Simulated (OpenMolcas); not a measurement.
# C2H2O (ethenone) at BHLYP/aug-cc-pVDZ

We compute energy and forces of C2H2O (ethenone). 

The results are computed with OpenMolcas 26.06.

## Step 1: The molecule

The species is C2H2O (5 atoms), meant as a singlet with charge 0. SMILES: `C=C=O`. Geometry: relaxed at PBE0-D4/def2-TZVP.

Bond lengths: C1–C2 1.307 Å, C2–O3 1.156 Å, C1–H4 1.080 Å, C1–H5 1.080 Å. Angles: C1–C2–O3 180.0°, C2–C1–H4 119.5°, C2–C1–H5 119.5°, H4–C1–H5 121.1°.

## Step 2: Energy and forces at BHLYP/aug-cc-pVDZ

Contents of job.inp:

```
>>> EXPORT MOLCAS_PRINT=2

&GATEWAY
 BasLib
 $CurrDir
 Coord
 5
 angstrom
 C       -0.361800       0.279000      -0.270700
 C        0.535300      -0.429800       0.362500
 O        1.329000      -1.057000       0.922700
 H       -1.204100      -0.217300      -0.729100
 H       -0.248500       1.351400      -0.326800
 Basis
 aug-cc-pVDZ
 Group
 NoSym

&SEWARD
 GridInput
 Grid=UltraFine
 End of Grid

&SCF
 KSDFT
 HYB_GGA_XC_BHANDHLYP
 Thresholds
 1e-10 1e-07 1e-07 1e-05
 PrOrbitals
 0

&ALASKA
```

The basis set aug-cc-pVDZ is read from a file made from the Basis Set Exchange's data (not shown).

On the command line:

```console
$ export MOLCAS_MEM=1860
$ pymolcas job.inp > job.log
```

What values should one expect? Wanted: total energy; dipole moment; HOMO energy; LUMO energy; HOMO–LUMO gap; largest force on an atom.

**Answer.** As computed:

At BHLYP/aug-cc-pVDZ:

| quantity | value |
| --- | --- |
| total energy | -152.53258 Eh |
| dipole moment | 1.62 D |
| HOMO energy | -8.26 eV |
| LUMO energy | 0.16 eV |
| HOMO–LUMO gap | 8.42 eV |
| largest force on an atom | 0.494 eV/Å |

The largest force is 0.49 eV/Å: the shape isn't a stationary point for this species at this level. The measured dipole moment is 1.42 D (NIST CCCBDB); the computed value is 0.20 D (14 %) too high.

**Sources of the measured values.**

NIST CCCBDB quotes, for the gas: dipole moment 1.42 D.

Timing: the OpenMolcas run behind this (5 atoms in its input) took 23 s (wall time) on one thread of Arm Neoverse V2. The host was shared, so the time is rough.
